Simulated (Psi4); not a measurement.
**S2 (sulfur dimer): a chain of runs**

Wanted: a structure relaxation (UB3LYP/cc-pVTZ), then vibrational wavenumbers, then the energy (UCCSD(T)/cc-pVDZ) of S2 (sulfur dimer). 

The results are computed with Psi4 1.11.

**The experiment to reproduce.**

Huber and Herzberg, Constants of Diatomic Molecules quotes, for the gas: bond length 1.8892 Å; harmonic wavenumber 725.65 cm⁻¹.

The runs below are set against these values where they give the same quantity.

## 1. The system as given

S2: 2 atoms, total charge 0, spin state triplet. As SMILES, `S=S`. The bond length is the measured one. The run starts from this shape.

Bond lengths: S1–S2 1.889 Å.

## 2. A structure relaxation at UB3LYP/cc-pVTZ (density fitting) (run 1)

The input, s2.inp:

```
memory 1600 mb

molecule {
  0 3
  S      0.00000000     0.00000000     0.00000000
  S      0.00000000     0.00000000     3.57007059
  units bohr
  symmetry c1
}

set {
  basis        cc-pVTZ
  reference    uks
  geom_maxiter 60
}

E, wfn = opt('b3lyp', return_wfn=True)
```

Run with:

```sh
psi4 -n 1 s2.inp s2.out
```

s2.out:

```text
[...]
  Running in c1 symmetry.
[...]
  Nuclear repulsion =   71.707265597793125
[...]
  Multiplicity = 3
[...]
  Nalpha       = 17
  Nbeta        = 15
[...]
    Number of basis functions: 68
[...]
   @DF-UKS iter   1:  -796.40211179279424   -1.61666e-01   4.58489e-03 ADIIS/DIIS
[...]
   @DF-UKS iter   5:  -796.43818193504603   -1.36424e-12   4.49515e-09 DIIS
[...]
   @S^2 Observed:                2.008377537E+00
[...]
  @DF-UKS Final Energy:  -796.43818193504603
   => Energetics <=
    Nuclear Repulsion Energy =             70.7908619630466092
    One-Electron Energy =               -1240.3326413645002049
    Two-Electron Energy =                 414.4528106469804811
    DFT Exchange-Correlation Energy =     -41.3492131805728462
    Empirical Dispersion Energy =           0.0000000000000000
    VV10 Nonlocal Energy =                  0.0000000000000000
    Total Energy =                       -796.4381819350460319
[...]
 Multipole Moments:
 ------------------------------------------------------------------------------------
     Multipole            Electronic (a.u.)      Nuclear  (a.u.)        Total (a.u.)
 ------------------------------------------------------------------------------------
 L = 1.  Multiply by 2.5417464519 to convert [e a0] to [Debye]
 Dipole X            :          0.0000000            0.0000000            0.0000000
 Dipole Y            :          0.0000000            0.0000000            0.0000000
 Dipole Z            :          0.0000004            0.0000000            0.0000004
 Magnitude           :                                                    0.0000004
[...]
  -Total Gradient:
     Atom            X                  Y                   Z
    ------   -----------------  -----------------  -----------------
       1       -0.000000000001     0.000000000000     0.000017503745
       2        0.000000000000    -0.000000000000    -0.000017503745
[...]
    Final optimized geometry and variables:
    Molecular point group: c1
    Full point group: D_inf_h
    Geometry (in Bohr), charge = 0, multiplicity = 3:
    S            0.000000000000     0.000000000000    -1.808142978494
    S            0.000000000000     0.000000000000     1.808142978494
    Psi4 run time: 0:00:06.83
[...]
```

The script printed:

```text
Optimizer: Optimization complete!
```

It took 7.5 s on 1 thread of AMD EPYC 9R45 (Zen 5), shared host; peak memory 0.44 GiB.

Steps, from the record of the run:

```csv
step,energy from the first frame kept (eV),largest force (eV/Å)
0,0.0000,0.7710
1,-0.0080,0.2726
2,-0.0093,0.0155
3,-0.0093,0.0009
```

After the run. Bond lengths: S1–S2 1.914 Å.

## 3. The harmonic vibrations at UB3LYP/cc-pVTZ (density fitting) (run 2)

The input, s2.inp:

```
memory 1600 mb

molecule m {
  0 3
  S      0.000000     0.000000    -0.012228
  S      0.000000     0.000000     1.901428
  units angstrom
  symmetry c1
}

set {
  reference                  uks
  t                          400.0
  rotational_symmetry_number 2
}

e_tot, wfn = frequency("b3lyp/cc-pVTZ", return_wfn=True)
```

Run with:

```sh
psi4 s2.inp s2.out -n 1
```

s2.out:

```text
[...]
  Running in c1 symmetry.
[...]
  Nuclear repulsion =   70.790866243211951
[...]
  Multiplicity = 3
[...]
  Nalpha       = 17
  Nbeta        = 15
[...]
    Number of basis functions: 68
[...]
   @DF-UKS iter   1:  -796.40370238673506   -1.95048e-01   4.51843e-03 DIIS/ADIIS
[...]
   @DF-UKS iter   9:  -796.43818166939047   -2.50111e-12   2.76281e-09 DIIS
[...]
   @S^2 Observed:                2.008376442E+00
[...]
  @DF-UKS Final Energy:  -796.43818166939047
   => Energetics <=
    Nuclear Repulsion Energy =             70.8153548633033694
    One-Electron Energy =               -1240.3818189380344847
    Two-Electron Energy =                 414.4777517177760160
    DFT Exchange-Correlation Energy =     -41.3494693124353248
    Empirical Dispersion Energy =           0.0000000000000000
    VV10 Nonlocal Energy =                  0.0000000000000000
    Total Energy =                       -796.4381816693903602
[...]
 Multipole Moments:
 ------------------------------------------------------------------------------------
     Multipole            Electronic (a.u.)      Nuclear  (a.u.)        Total (a.u.)
 ------------------------------------------------------------------------------------
 L = 1.  Multiply by 2.5417464519 to convert [e a0] to [Debye]
 Dipole X            :          0.0000000            0.0000000            0.0000000
 Dipole Y            :          0.0000000            0.0000000            0.0000000
 Dipole Z            :          0.0000000           -0.0000000            0.0000000
 Magnitude           :                                                    0.0000000
[...]
  -Total Gradient:
     Atom            X                  Y                   Z
    ------   -----------------  -----------------  -----------------
       1       -0.000000000000    -0.000000000000     0.000399828856
       2       -0.000000000000    -0.000000000000    -0.000399828859
[...]
  ==> Harmonic Vibrational Analysis <==
[...]
  Freq [cm^-1]                 710.2594
[...]
  IR activ [km/mol]             0.0000
[...]
  Total E_0, Enthalpy at 0 [K]                                                         -796.43656385 [Eh]
[...]
  Total H, Enthalpy at  400.00 [K]                                                     -796.43185763 [Eh]
[...]
  Total G, Gibbs energy at  400.00 [K]                                                 -796.46811767 [Eh]
[...]
```

It took 16 s on 1 thread of AMD EPYC 9R45 (Zen 5), shared host; peak memory 0.44 GiB.

## 4. The energy at UCCSD(T)/cc-pVDZ (run 3)

The input, s2.py:

```python
import psi4

psi4.set_memory(1600000000)
psi4.set_num_threads(1)
psi4.core.set_output_file('output.dat', False)

m = psi4.geometry("""
0 3
S      0.000000     0.000000    -0.012228
S      0.000000     0.000000     1.901428
symmetry c1
""")

options = {'basis': 'cc-pVDZ', 'reference': 'uhf', 'scf_type': 'pk', 'freeze_core': True}
psi4.set_options(options)

e = psi4.energy('ccsd(t)')
print('E =', round(e, 9))
```

Run with:

```sh
python s2.py
```

output.dat:

```text
[...]
  Running in c1 symmetry.
[...]
  Nuclear repulsion =   70.790866243211951
[...]
  Multiplicity = 3
[...]
  Nalpha       = 17
  Nbeta        = 15
[...]
    Number of basis functions: 36
[...]
   @UHF iter   1:  -795.04314588055638   -4.08264e-01   3.54513e-03 ADIIS/DIIS
[...]
   @UHF iter  10:  -795.06024657022385   -1.13687e-12   5.00306e-09 DIIS
[...]
   @S^2 Observed:                2.031906163E+00
[...]
    Orbital Energies [Eh]
    ---------------------
    Alpha Occupied:
       1A    -92.018672     2A    -92.018670     3A     -9.020282
       4A     -9.020021     5A     -6.706114     6A     -6.706114
       7A     -6.706049     8A     -6.706049     9A     -6.697543
      10A     -6.696709    11A     -1.113178    12A     -0.869062
      13A     -0.534702    14A     -0.534702    15A     -0.529948
      16A     -0.380243    17A     -0.380243
    Alpha Virtual:
      18A      0.142968    19A      0.471259    20A      0.589097
      21A      0.589097    22A      0.622230    23A      0.634184
      24A      0.649864    25A      0.649864    26A      0.683897
[...]
  @UHF Final Energy:  -795.06024657022385
   => Energetics <=
    Nuclear Repulsion Energy =             70.7908662432119513
    One-Electron Energy =               -1239.8619083431649415
    Two-Electron Energy =                 374.0107955297292506
    Total Energy =                       -795.0602465702238533
  UHF NO Occupations:
  HONO-2 :   15  A 1.9943258
  HONO-1 :   16  A 1.0000000
[...]
 Multipole Moments:
 ------------------------------------------------------------------------------------
     Multipole            Electronic (a.u.)      Nuclear  (a.u.)        Total (a.u.)
 ------------------------------------------------------------------------------------
 L = 1.  Multiply by 2.5417464519 to convert [e a0] to [Debye]
 Dipole X            :          0.0000000            0.0000000            0.0000000
 Dipole Y            :          0.0000000            0.0000000            0.0000000
 Dipole Z            :          0.0000000            0.0000000            0.0000000
 Magnitude           :                                                    0.0000000
[...]
      * MP2 total energy                      = -795.299259342704318
[...]
      * CCSD total energy                     = -795.321140961819196
[...]
      * CCSD(T) total energy                     = -795.331020457879163
```

On the terminal:

```text
E = -795.331020458
```

Run time: 4.2 s. Hardware: 1 thread of AMD EPYC 9R45 (Zen 5), shared host; peak memory 0.27 GiB.

## 5. What came out

| quantity | value |
| --- | --- |
| run 1, UB3LYP/cc-pVTZ: total energy at the end | -796.43818 Eh |
| run 1, UB3LYP/cc-pVTZ: dipole moment | 0.00 D |
| run 1, UB3LYP/cc-pVTZ: HOMO energy (highest over α and β) | -6.83 eV |
| run 1, UB3LYP/cc-pVTZ: LUMO energy (lowest over α and β) | -3.87 eV |
| run 1, UB3LYP/cc-pVTZ: bond length | 1.914 Å |
| run 1, UB3LYP/cc-pVTZ: ⟨S²⟩ | 2.008 |
| run 2, UB3LYP/cc-pVTZ: harmonic wavenumber | 710 cm⁻¹ |
| run 2, UB3LYP/cc-pVTZ: zero-point energy | 4.2 kJ/mol |
| run 2, UB3LYP/cc-pVTZ: ideal-gas entropy at 400 K (symmetry number 2 as used) | 56.9 cal/(mol K) |
| run 3, UCCSD(T)/cc-pVDZ: total energy | -795.33102 Eh |
| run 3, UCCSD(T)/cc-pVDZ: HOMO energy (Hartree–Fock orbitals) (highest over α and β) | -10.35 eV |
| run 3, UCCSD(T)/cc-pVDZ: LUMO energy (Hartree–Fock orbitals) (lowest over α and β) | 0.22 eV |
| run 3, UCCSD(T)/cc-pVDZ: correlation energy (10 core orbitals frozen) | -270.8 mEh |
| run 3, UCCSD(T)/cc-pVDZ: (T) correction | -9.88 mEh |
| run 3, UCCSD(T)/cc-pVDZ: ⟨S²⟩ of the reference determinant | 2.032 |
| run 3, UCCSD(T)/cc-pVDZ: T1 diagnostic | 0.020 |

**Reading.** The optimisation (run 1, UB3LYP/cc-pVTZ) took 4 steps and changed the energy by -0.009 eV. The one mode (run 2, UB3LYP/cc-pVTZ) is real, so the shape is a minimum at this level. At UB3LYP/cc-pVTZ: Experiment gives 726 cm⁻¹ for the harmonic wavenumber (Huber and Herzberg, Constants of Diatomic Molecules), so the computed value is 15 cm⁻¹ (2.1 %) too low. The triples (run 3, UCCSD(T)/cc-pVDZ) make up 3.6 % of the correlation energy.
